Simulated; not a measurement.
**AlSiH (singlet): from Hartree-Fock to the top rungs at distance Si1–Al2 = 9.137 Å, 6-31G**

How much of the correlation energy of AlSiH (singlet) does each wave-function method recover here?

Method: 6-31G, core rule «outside noble gas», up to 10 orbitals frozen; program: unnamed code, Gaussian basis.

To be run: UHF; CCSD(T) on RHF; CCSD(T) on UHF; BCCD(T) on RHF; CISD; CCSDT(Q) on RHF; CASSCF and MRCISD+Q, 2 electrons in 2 orbitals; CASSCF and NEVPT2, 2 electrons in 2 orbitals; CASSCF and MRCISD+Q, 8 electrons in 9 orbitals; CASSCF and NEVPT2, 8 electrons in 9 orbitals; Full CI; Full CI in the symmetry of the determinant.

34 further runs of the same task are left out: 2 for a known fault of the program, 29 that didn't finish, 3 set aside as unsound or not needed.

### 1 The system

The geometry derives from a PBE0/def2-TZVP stationary point (not a proven minimum). One bond is set to the value named and the two fragments are kept rigid.

3 atoms, charge 0, spin multiplicity 1.

Atoms are counted from 1 here; the program's logs count them from 0.

Bond lengths: Si1–H3 1.545 Å.

In the tables R marks a restricted determinant and U an unrestricted one; 'pair' is the active space of 2 electrons in 2 orbitals; 'valence' is the active space of 8 electrons in 9 orbitals; energies count from the table's Hartree-Fock row.

### 2 UHF

in.yaml

```yaml
crystal:
  periodic: [false, false, false]
  atoms:
    - {symbol: Si, position_ang: [0.000000, -0.599494, 3.134632]}
    - {symbol: Al, position_ang: [0.000000, -0.322034, -5.998154]}
    - {symbol: H, position_ang: [0.000000, 0.921529, 2.863521]}
basis:
  gaussian: {orbitals: 6-31G}
magnetization: {spin_polarized: true, initial_magnetization: 0}
hamiltonian: {xc: hf}
output: {orbitals: {seedname: orbitals}}
```

Launch:

```sh
dft run in.yaml --threads 1 --pin off --events-out ev --progress --plain --max-ram 2393MiB
```

The log of the run:

```text
Functional definition: HF
  name "HF"
  cite "Fock, Z. Phys. 61, 126 (1930) doi:10.1007/BF01340294"
  parent pbe
  exchange = exact_x
  correlation = 0
310 factors; integrals over basis functions are off by at most 2.1e-4 eV
mean field evaluation 1: about -14450.5756 eV, gradient 6.1e0 eV
mean field evaluation 2: about -14450.5760 eV, gradient 6.1e0 eV
mean field evaluation 4: about -14447.2331 eV, gradient 9.7e0 eV
mean field evaluation 8: about -14450.9763 eV, gradient 6.4e0 eV
mean field evaluation 16: about -14453.1801 eV, gradient 3.4e0 eV
mean field evaluation 32: about -14455.9513 eV, gradient 4.4e-2 eV
mean field evaluation 64: about -14455.9550 eV, gradient 2.9e-2 eV
mean field evaluation 96: about -14455.9507 eV, gradient 1.7e-4 eV
mean field evaluation 128: about -14455.9535 eV, gradient 4.1e-3 eV
mean field evaluation 160: about -14455.9615 eV, gradient 1.1e0 eV
mean field evaluation 192: about -14455.9583 eV, gradient 5.6e-1 eV
mean field evaluation 224: about -14455.9523 eV, gradient 1.0e-4 eV
mean field evaluation 256: about -14455.9388 eV, gradient 7.7e-1 eV
mean field evaluation 288: about -14455.9521 eV, gradient 6.4e-3 eV
mean field evaluation 320: about -14455.9018 eV, gradient 1.4e0 eV
mean field evaluation 352: about -14455.9507 eV, gradient 4.4e-2 eV
mean field evaluation 384: about -14452.5213 eV, gradient 2.3e0 eV
mean field evaluation 416: about -14455.9597 eV, gradient 6.7e-2 eV
mean field evaluation 448: about -14455.9514 eV, gradient 6.3e-2 eV
mean field -14455.95447547 eV, -531.2465283757 hartree, gradient 2.5e-6 eV, S^2 1.003345; 22 other end points of the search recorded, 0 dependent functions left out
reference -14455.95447547 eV, -531.2465283757 hartree; 14, 14 occupied and 14, 14 virtual orbitals, 310 factors
Total energy: -14455.95447547 eV, -531.2465283757 hartree
```

Run time: 1.4 s. Hardware: 1 thread of Arm Neoverse V2, shared host.

From the report: ⟨S²⟩ of the determinant 1.003 (pure singlet: 0.00). The determinant is far from a pure spin state, so its energy mixes those of several spin states (harmless only where they are near-degenerate, as at dissociation).

The unrestricted solution breaks the spin symmetry, so the restricted determinant is unstable here.

### 3 CCSD(T) on RHF

in.yaml: that of step 2 with these lines changed.

```diff
@@ -8,4 +8,3 @@
   gaussian: {orbitals: 6-31G}
-magnetization: {spin_polarized: true, initial_magnetization: 0}
-hamiltonian: {xc: hf}
-output: {orbitals: {seedname: orbitals}}
+magnetization: {spin_polarized: false}
+correlation: {method: ccsd_t, electrons: outside_noble_gas}
```

Launched as before.

The log of the run, cut to the lines that bear on the results:

```text
Functional definition: HF
  name "HF"
  cite "Fock, Z. Phys. 61, 126 (1930) doi:10.1007/BF01340294"
  parent pbe
[...]
310 factors; integrals over basis functions are off by at most 2.1e-4 eV
[...]
mean field -14452.68822728 eV, -531.1264959685 hartree, gradient 2.4e-6 eV, S^2 0.000000; 19 other end points of the search recorded, 0 dependent functions left out; unrestricted orbitals would lower it
[...]
determinant -14452.68822728 eV, -531.1264959685 hartree, with singles and doubles -14457.03605945 eV, -531.2862758539 hartree
determinant -14452.66851914 eV, -531.1257717077 hartree, with singles and doubles -14457.02604533 eV, -531.2859078415 hartree
determinant -14452.65353355 eV, -531.1252209976 hartree, with singles and doubles -14457.03055714 eV, -531.2860736475 hartree
determinant -14452.63693769 eV, -531.1246111108 hartree, with singles and doubles -14457.01918056 eV, -531.2856555660 hartree
[...]
determinant -14452.63693769 eV, -531.1246111108 hartree, with singles and doubles -14457.83494832 eV, -531.3156344782 hartree
determinant -14452.63569274 eV, -531.1245653598 hartree, with singles and doubles -14457.83493029 eV, -531.3156338155 hartree
[...]
unrestricted determinant -14455.95447172 eV, -531.2465282380 hartree, S^2 1.0033
10 core orbitals not correlated: weight in the atoms' cores, before any rotation towards them, 1.000 or more for the frozen orbitals, at most 0.000 for the correlated occupied ones
reference -14452.68822728 eV, -531.1264959685 hartree; 4, 4 occupied and 14, 14 virtual orbitals, 310 factors
second order -4.62743874 eV of doubles, -0.00000000 eV of singles
cycle   1  -2.70351298 eV  change   -9.9e-1 eV  update   1.7e-1
[...]
cycle  28  -5.14751566 eV  change   -2.0e-6 eV  update   2.2e-6
perturbative correction -0.29978816 eV, -0.0110170116 hartree
WARN: these amplitudes may be one of several solutions (largest doubles amplitude 1.01, level shift 7.55 eV)
Total energy: -14458.13553109 eV, -531.3266806915 hartree
```

Wall time 2.6 s (1 thread of Arm Neoverse V2, shared host).

From the report: correlation -5.4473 eV; T1 0.089; largest double amplitude 1.01. The report flags that the cluster equations may have other roots.

### 4 CCSD(T) on UHF

in.yaml: that of step 3 with these lines changed.

```diff
@@ -8,3 +8,3 @@
   gaussian: {orbitals: 6-31G}
-magnetization: {spin_polarized: false}
+magnetization: {spin_polarized: true, initial_magnetization: 0}
 correlation: {method: ccsd_t, electrons: outside_noble_gas}
```

Launched as before.

The log of the run, cut to the lines that bear on the results:

```text
Functional definition: HF
  name "HF"
  cite "Fock, Z. Phys. 61, 126 (1930) doi:10.1007/BF01340294"
  parent pbe
[...]
310 factors; integrals over basis functions are off by at most 2.1e-4 eV
[...]
mean field -14455.95447547 eV, -531.2465283757 hartree, gradient 1.2e-10 eV, S^2 1.003345; 47 other end points of the search recorded, 0 dependent functions left out
determinant -14455.95447547 eV, -531.2465283757 hartree, with singles and doubles -14457.97456474 eV, -531.3207652872 hartree
determinant -14455.95261435 eV, -531.2464599807 hartree, with singles and doubles -14457.97284901 eV, -531.3207022352 hartree
determinant -14455.95226698 eV, -531.2464472150 hartree, with singles and doubles -14457.97244223 eV, -531.3206872862 hartree
determinant -14455.95154310 eV, -531.2464206129 hartree, with singles and doubles -14457.97164543 eV, -531.3206580045 hartree
[...]
determinant -14455.95089620 eV, -531.2463968399 hartree, with singles and doubles -14457.97148202 eV, -531.3206519990 hartree
determinant -14455.95074838 eV, -531.2463914076 hartree, with singles and doubles -14457.97137483 eV, -531.3206480599 hartree
determinant -14452.68822673 eV, -531.1264959484 hartree, with singles and doubles -14457.03604472 eV, -531.2862753124 hartree
determinant -14452.63693769 eV, -531.1246111108 hartree, with singles and doubles -14457.01918003 eV, -531.2856555464 hartree
10 core orbitals not correlated: weight in the atoms' cores, before any rotation towards them, 1.000 or more for the frozen orbitals, at most 0.000 for the correlated occupied ones
reference -14455.95447547 eV, -531.2465283757 hartree; 4, 4 occupied and 14, 14 virtual orbitals, 310 factors
second order -1.27342842 eV of doubles, -0.00000000 eV of singles
cycle   1  -2.02046808 eV  change   -6.4e-7 eV  update   5.6e-6
perturbative correction -0.01178868 eV, -0.0004332260 hartree
Total energy: -14457.98673223 eV, -531.3212124342 hartree
```

Wall time 6.5 s (1 thread of Arm Neoverse V2, shared host).

From the report: ⟨S²⟩ of the determinant 1.003 (pure singlet: 0.00); correlation -2.0323 eV; T1 0.009; largest double amplitude 0.11. The determinant is far from a pure spin state, so its energy mixes those of several spin states (harmless only where they are near-degenerate, as at dissociation).

### 5 BCCD(T) on RHF

in.yaml: that of step 4 with these lines changed.

```diff
@@ -8,3 +8,3 @@
   gaussian: {orbitals: 6-31G}
-magnetization: {spin_polarized: true, initial_magnetization: 0}
-correlation: {method: ccsd_t, electrons: outside_noble_gas}
+magnetization: {spin_polarized: false}
+correlation: {method: bccd_t, electrons: outside_noble_gas}
```

Launched as before.

The log of the run:

```text
Functional definition: HF
  name "HF"
  cite "Fock, Z. Phys. 61, 126 (1930) doi:10.1007/BF01340294"
  parent pbe
  exchange = exact_x
  correlation = 0
310 factors; integrals over basis functions are off by at most 2.1e-4 eV
mean field evaluation 1: about -14450.5756 eV, gradient 8.6e0 eV
mean field evaluation 2: about -14450.5760 eV, gradient 8.6e0 eV
mean field evaluation 4: about -14447.2331 eV, gradient 1.4e1 eV
mean field evaluation 8: about -14452.6374 eV, gradient 5.5e-2 eV
mean field evaluation 16: about -14452.6357 eV, gradient 6.9e-1 eV
mean field evaluation 32: about -14452.6782 eV, gradient 4.7e-2 eV
mean field evaluation 64: about -14452.6685 eV, gradient 1.3e-6 eV
mean field evaluation 96: about -14452.6357 eV, gradient 3.0e-6 eV
mean field evaluation 128: about -14452.6882 eV, gradient 2.8e-2 eV
mean field evaluation 160: about -14452.6874 eV, gradient 1.0e-1 eV
mean field evaluation 192: about -14452.6880 eV, gradient 1.4e-1 eV
mean field evaluation 224: about -14452.6639 eV, gradient 5.7e-1 eV
mean field evaluation 256: about -14452.6685 eV, gradient 1.0e-3 eV
mean field evaluation 288: about -14451.1381 eV, gradient 1.9e-3 eV
mean field evaluation 320: about -14448.5321 eV, gradient 1.9e-2 eV
mean field evaluation 352: about -14444.8517 eV, gradient 1.1e0 eV
mean field evaluation 384: about -14452.6357 eV, gradient 3.0e-6 eV
mean field evaluation 416: about -14451.1381 eV, gradient 3.7e-3 eV
mean field -14452.68822728 eV, -531.1264959685 hartree, gradient 2.4e-6 eV, S^2 0.000000; 19 other end points of the search recorded, 0 dependent functions left out; unrestricted orbitals would lower it
[... 2 lines left out ...]
determinant -14452.68822728 eV, -531.1264959685 hartree, with singles and doubles -14457.03605945 eV, -531.2862758539 hartree
determinant -14452.66851914 eV, -531.1257717077 hartree, with singles and doubles -14457.02604533 eV, -531.2859078415 hartree
determinant -14452.65353355 eV, -531.1252209976 hartree, with singles and doubles -14457.03055714 eV, -531.2860736475 hartree
determinant -14452.63693769 eV, -531.1246111108 hartree, with singles and doubles -14457.01918056 eV, -531.2856555660 hartree
determinant -14452.63569274 eV, -531.1245653598 hartree, with singles and doubles -14457.01854210 eV, -531.2856321029 hartree
determinant -14451.13806303 eV, -531.0695284831 hartree, with no singles and doubles
determinant -14451.07016335 eV, -531.0670332159 hartree, with no singles and doubles
determinant -14452.68822728 eV, -531.1264959685 hartree, with singles and doubles -14457.83573830 eV, -531.3156635095 hartree
determinant -14452.66851914 eV, -531.1257717077 hartree, with singles and doubles -14457.83542390 eV, -531.3156519556 hartree
determinant -14452.65353355 eV, -531.1252209976 hartree, with singles and doubles -14457.83822542 eV, -531.3157549095 hartree
determinant -14452.63693769 eV, -531.1246111108 hartree, with singles and doubles -14457.83494832 eV, -531.3156344782 hartree
determinant -14452.63569274 eV, -531.1245653598 hartree, with singles and doubles -14457.83493029 eV, -531.3156338155 hartree
[... 11 lines left out ...]
unrestricted determinant -14455.95447172 eV, -531.2465282380 hartree, S^2 1.0033
10 core orbitals not correlated: weight in the atoms' cores, before any rotation towards them, 1.000 or more for the frozen orbitals, at most 0.000 for the correlated occupied ones
[... 1 line left out ...]
second order -4.62743874 eV of doubles, -0.00000000 eV of singles
[... 299 lines left out ...]
the amplitudes didn't converge, or were refused; trying again from first-order amplitudes
[... 299 lines left out ...]
Error: not converged in 300 cycles: update norm 1.427e-4, energy change 1.934e-4 eV, smallest ratio of the change in the update to the step in singles and doubles: 2.4e-6
```

Run time: 3.5 s. Hardware: 1 thread of Arm Neoverse V2, shared host.

The run did not converge; it gives no energy for the table.

### 6 CISD

in.yaml: that of step 5 with these lines changed.

```diff
@@ -8,3 +8,2 @@
   gaussian: {orbitals: 6-31G}
-magnetization: {spin_polarized: false}
-correlation: {method: bccd_t, electrons: outside_noble_gas}
+correlation: {active_space: {ras: {orbitals: [4, 0, 14], electrons: 8, max_holes: 2, max_particles: 2}, fixed_orbitals: true}}
```

Same command.

The log of the run, cut to the lines that bear on the results:

```text
Functional definition: HF
  name "HF"
  cite "Fock, Z. Phys. 61, 126 (1930) doi:10.1007/BF01340294"
  parent pbe
[...]
310 factors; integrals over basis functions are off by at most 2.1e-4 eV
[...]
mean field -14452.68822728 eV, -531.1264959685 hartree, gradient 2.4e-6 eV, S^2 0.000000; 15 other end points of the search recorded, 0 dependent functions left out
reference -14452.68822728 eV, -531.1264959685 hartree; 14, 14 occupied and 14, 14 virtual orbitals, 310 factors
state -14456.90159594 eV, -531.2813344108 hartree
Total energy: -14456.90159594 eV, -531.2813344108 hartree
```

Wall time 0.69 s (1 thread of Arm Neoverse V2, shared host).

From the report: 2,549 determinants.

### 7 CCSDT(Q) on RHF

in.yaml: that of step 6 with these lines changed.

```diff
@@ -8,2 +8,3 @@
   gaussian: {orbitals: 6-31G}
-correlation: {active_space: {ras: {orbitals: [4, 0, 14], electrons: 8, max_holes: 2, max_particles: 2}, fixed_orbitals: true}}
+magnetization: {spin_polarized: false}
+correlation: {method: ccsdt_q, electrons: outside_noble_gas}
```

Launched as before.

The log of the run, cut to the lines that bear on the results:

```text
Functional definition: HF
  name "HF"
  cite "Fock, Z. Phys. 61, 126 (1930) doi:10.1007/BF01340294"
  parent pbe
[...]
521 factors; integrals over basis functions are off by at most 3.4e-8 eV
[...]
mean field -14452.68824239 eV, -531.1264965238 hartree, gradient 2.7e-6 eV, S^2 0.000000; 19 other end points of the search recorded, 0 dependent functions left out; unrestricted orbitals would lower it
[...]
determinant -14452.68824239 eV, -531.1264965238 hartree, with singles and doubles -14457.03606892 eV, -531.2862762018 hartree
determinant -14452.66853531 eV, -531.1257723022 hartree, with singles and doubles -14457.02605583 eV, -531.2859082276 hartree
determinant -14452.65354959 eV, -531.1252215870 hartree, with singles and doubles -14457.03056750 eV, -531.2860740284 hartree
determinant -14452.63695377 eV, -531.1246117017 hartree, with singles and doubles -14457.01919096 eV, -531.2856559482 hartree
[...]
determinant -14452.63695377 eV, -531.1246117017 hartree, with singles and doubles -14457.83496007 eV, -531.3156349099 hartree
determinant -14452.63570888 eV, -531.1245659529 hartree, with singles and doubles -14457.83494545 eV, -531.3156343728 hartree
[...]
unrestricted determinant -14455.95449191 eV, -531.2465289798 hartree, S^2 1.0033
10 core orbitals not correlated: weight in the atoms' cores, before any rotation towards them, 1.000 or more for the frozen orbitals, at most 0.000 for the correlated occupied ones
reference -14452.68824239 eV, -531.1264965238 hartree; 4, 4 occupied and 14, 14 virtual orbitals, 521 factors
second order -4.62748227 eV of doubles, -0.00000000 eV of singles
cycle   1  -2.70353465 eV  change   -9.9e-1 eV  update   1.7e-1
[...]
cycle  97  -5.29946736 eV  change   -1.0e-9 eV  update   1.8e-7
perturbative correction 0.00220367 eV, 0.0000809835 hartree
WARN: these amplitudes may be one of several solutions (largest doubles amplitude 1.06, level shift 7.55 eV)
Total energy: -14457.98550608 eV, -531.3211673738 hartree
```

Run time: 4.8 s. Hardware: 1 thread of Arm Neoverse V2, shared host.

From the report: correlation -5.2973 eV; T1 0.139; largest double amplitude 1.06. The report flags that the cluster equations may have other roots.

### 8 CASSCF and MRCISD+Q, 2 electrons in 2 orbitals

in.yaml: that of step 7 with these lines changed.

```diff
@@ -8,3 +8,2 @@
   gaussian: {orbitals: 6-31G}
-magnetization: {spin_polarized: false}
-correlation: {method: ccsdt_q, electrons: outside_noble_gas}
+correlation: {method: fic_mrcisd_q, electrons: outside_noble_gas, active_space: {window: {electrons: 2, orbitals: 2}}}
```

Launched as before.

The log of the run, cut to the lines that bear on the results:

```text
Functional definition: HF
  name "HF"
  cite "Fock, Z. Phys. 61, 126 (1930) doi:10.1007/BF01340294"
  parent pbe
[...]
310 factors; integrals over basis functions are off by at most 2.1e-4 eV
[...]
mean field -14452.68822728 eV, -531.1264959685 hartree, gradient 2.4e-6 eV, S^2 0.000000; 15 other end points of the search recorded, 0 dependent functions left out; unrestricted orbitals would lower it
reference -14452.68822728 eV, -531.1264959685 hartree; 14, 14 occupied and 14, 14 virtual orbitals, 310 factors
state -14455.93425712 eV, -531.2457853650 hartree
contracted CI cycle   1: correlation 0.00000000 eV, 0.0000000000 hartree, residual 7.31e0 eV
contracted CI cycle   2: correlation -1.86797860 eV, -0.0686469472 hartree, residual 1.27e0 eV
contracted CI cycle   3: correlation -1.92558750 eV, -0.0707640355 hartree, residual 2.70e-1 eV
contracted CI cycle   4: correlation -1.92766459 eV, -0.0708403672 hartree, residual 6.76e-2 eV
contracted CI cycle   5: correlation -1.92779642 eV, -0.0708452116 hartree, residual 1.71e-2 eV
contracted CI cycle   6: correlation -1.92780680 eV, -0.0708455933 hartree, residual 4.58e-3 eV
contracted CI cycle   7: correlation -1.92780757 eV, -0.0708456216 hartree, residual 1.33e-3 eV
state -14455.93425712 eV, -531.2457853650 hartree; corrected -14458.03416196 eV, -531.3229554443 hartree
Total energy: -14458.03416196 eV, -531.3229554443 hartree
```

Run time: 1.5 s. Hardware: 1 thread of Arm Neoverse V2, shared host.

From the report: 4 determinants; active occupations 1.00, 1.00.

### 9 CASSCF and NEVPT2, 2 electrons in 2 orbitals

in.yaml: that of step 8 with these lines changed.

```diff
@@ -8,2 +8,2 @@
   gaussian: {orbitals: 6-31G}
-correlation: {method: fic_mrcisd_q, electrons: outside_noble_gas, active_space: {window: {electrons: 2, orbitals: 2}}}
+correlation: {method: sc_nevpt2, electrons: outside_noble_gas, active_space: {window: {electrons: 2, orbitals: 2}}}
```

Same command.

The log of the run, cut to the lines that bear on the results:

```text
Functional definition: HF
  name "HF"
  cite "Fock, Z. Phys. 61, 126 (1930) doi:10.1007/BF01340294"
  parent pbe
[...]
310 factors; integrals over basis functions are off by at most 2.1e-4 eV
[...]
mean field -14452.68822728 eV, -531.1264959685 hartree, gradient 2.4e-6 eV, S^2 0.000000; 15 other end points of the search recorded, 0 dependent functions left out; unrestricted orbitals would lower it
reference -14452.68822728 eV, -531.1264959685 hartree; 14, 14 occupied and 14, 14 virtual orbitals, 310 factors
state -14455.93425712 eV, -531.2457853650 hartree
state -14455.93425712 eV, -531.2457853650 hartree; corrected -14457.23050698 eV, -531.2934216686 hartree
Total energy: -14457.23050698 eV, -531.2934216686 hartree
```

It took 1.5 s on 1 thread of Arm Neoverse V2, shared host.

From the report: 4 determinants; active occupations 1.00, 1.00.

### 10 CASSCF and MRCISD+Q, 8 electrons in 9 orbitals

in.yaml: that of step 9 with these lines changed.

```diff
@@ -8,2 +8,2 @@
   gaussian: {orbitals: 6-31G}
-correlation: {method: sc_nevpt2, electrons: outside_noble_gas, active_space: {window: {electrons: 2, orbitals: 2}}}
+correlation: {method: fic_mrcisd_q, electrons: outside_noble_gas, active_space: {window: {electrons: 8, orbitals: 9}, shells: [{species: Al, l: s, shell: 3}, {species: Al, l: p, shell: 3}, {species: H, l: s, shell: 1}, {species: Si, l: s, shell: 3}, {species: Si, l: p, shell: 3}]}}
```

Same command.

The log of the run, cut to the lines that bear on the results:

```text
Functional definition: HF
  name "HF"
  cite "Fock, Z. Phys. 61, 126 (1930) doi:10.1007/BF01340294"
  parent pbe
[...]
521 factors; integrals over basis functions are off by at most 3.4e-8 eV
[...]
mean field -14452.68824239 eV, -531.1264965238 hartree, gradient 2.7e-6 eV, S^2 0.000000; 15 other end points of the search recorded, 0 dependent functions left out; unrestricted orbitals would lower it
reference -14452.68824239 eV, -531.1264965238 hartree; 14, 14 occupied and 14, 14 virtual orbitals, 521 factors
state -14457.43447943 eV, -531.3009175181 hartree
contracted CI cycle   1: correlation 0.00000000 eV, 0.0000000000 hartree, residual 4.19e0 eV
contracted CI cycle   2: correlation -0.50798350 eV, -0.0186680494 hartree, residual 1.18e0 eV
contracted CI cycle   3: correlation -0.53748861 eV, -0.0197523421 hartree, residual 3.15e-1 eV
contracted CI cycle   4: correlation -0.53953888 eV, -0.0198276881 hartree, residual 8.05e-2 eV
contracted CI cycle   5: correlation -0.53968803 eV, -0.0198331694 hartree, residual 1.73e-2 eV
contracted CI cycle   6: correlation -0.53969638 eV, -0.0198334761 hartree, residual 4.07e-3 eV
contracted CI cycle   7: correlation -0.53969672 eV, -0.0198334885 hartree, residual 8.58e-4 eV
state -14457.43447943 eV, -531.3009175181 hartree; corrected -14457.98448933 eV, -531.3211300091 hartree
Total energy: -14457.98448933 eV, -531.3211300091 hartree
Checks for a lower state left out: starts, orbital_swaps
```

It took 4.1 s on 1 thread of Arm Neoverse V2, shared host; peak memory 0.31 GiB.

From the report: 8,036 determinants; active occupations 1.97, 1.95, 1.91, 1.00, 1.00, 0.04, 0.04, 0.04, 0.03.

(Part 1 of 2 ends here.)
